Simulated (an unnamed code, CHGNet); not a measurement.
**How well does each level of theory give the formation enthalpy of antifluorite Mg2Si?**

Reference value: -0.269 eV/atom (measured, 298 K, copied from a table, unchecked, not corrected to a static lattice; as tabulated in Wang et al. (2021), doi:10.1038/s41598-021-94550-5).

Question: What do CHGNet 0.3.0, LDA, PBE, PBEsol-D3(BJ), HSE06 give, and how far is each from the reference?

Answer: 
| level (code) | value (eV/atom) | difference (eV/atom) |
|---|---|---|
| CHGNet 0.3.0 | -0.057 | +0.212 |
| LDA (unnamed code) | -0.173 | +0.096 |
| PBE (unnamed code) | -0.159 | +0.110 |
| PBEsol-D3(BJ) (unnamed code) | -0.163 | +0.106 |
| HSE06 (unnamed code) | -0.189 | +0.080 |

Once the reference is moved by up to 0.100 eV/atom (a margin picked here for doubts on the reference and the settings, and for temperature and zero-point motion) and values within 0.010 eV/atom count as equal, the nearest can be HSE06 (+0.080 eV/atom), LDA (+0.096 eV/atom), PBEsol-D3(BJ) (+0.106 eV/atom) or PBE (+0.110 eV/atom). Farthest off among them: CHGNet 0.3.0 (+0.212 eV/atom).

The reference isn't brought to a static lattice, while the calculations are for one, so the differences are not the levels' errors alone.  CHGNet 0.3.0: the energies of CHGNet 0.3.0 can hold anion corrections fitted to measured formation enthalpies. HSE06: exact exchange on metals is sensitive to the k mesh and can open a false gap. HSE06: the run warned that the count of filled bands differs between k points. Each level is taken at its own relaxed cell. The unnamed code's density-functional and Hartree–Fock values are scalar-relativistic unless marked +SOC, with PAW data made under PBE.

Machine-learned potentials (CHGNet 0.3.0) are trained on DFT data: a solid inside that data is no test of them.

Differences are worked out from the printed values.

The unnamed code is a first-principles code.
